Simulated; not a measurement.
System: tetradymite Bi2Te3. Method: RPBE (PAW).

Settings: plane-wave cutoff 520 eV, 10×10×10 k mesh, Fermi–Dirac smearing 0.01 eV, scalar-relativistic PAW data made under PBE.

Cell (relaxed at this level):

```yaml
crystal:
  lattice:
    - [13.10707, -2.24314, 0.32556]
    - [13.10707, 2.24314, 0.32556]
    - [12.62741, 0.00000, 4.18107]
  atoms:
    - { symbol: Bi, position: [0.38652, 0.38652, 0.38652] }
    - { symbol: Bi, position: [0.61348, 0.61348, 0.61348] }
    - { symbol: Te, position: [0.00000, 0.00000, 0.00000] }
    - { symbol: Te, position: [0.23636, 0.23636, 0.23636] }
    - { symbol: Te, position: [0.76364, 0.76364, 0.76364] }
```

Task: What does this level give for the bulk modulus, band gap and smallest direct gap on the k points sampled?

Result: 
- bulk modulus: 1.44 GPa
- band gap: 0.91 eV
- smallest direct gap on the k points sampled: 1.20 eV

Measured, for comparison: bulk modulus 37 GPa (temperature not stated, not corrected to a static lattice, our sources range from 32.5 to 39.5; as tabulated in Toher et al. (2017), arXiv:1611.05714). The computed bulk modulus lies far below this whole range.

Note: RPBE has no dispersion term, and here the layers drift far apart (hexagonal c = 39.1 Å, much longer than in the real crystal). The tiny bulk modulus reflects the barely bound spaces between layers, and the gaps are those of nearly separate layers, not of Bi2Te3 at its real spacing. The bulk modulus comes from volumes at which shape and atoms were relaxed.

Spin–orbit coupling is not included; with these elements it can move the gap by several tenths of an eV or more.

Computed values are for the static lattice.

The result took about 40 core-minutes (a rough figure).
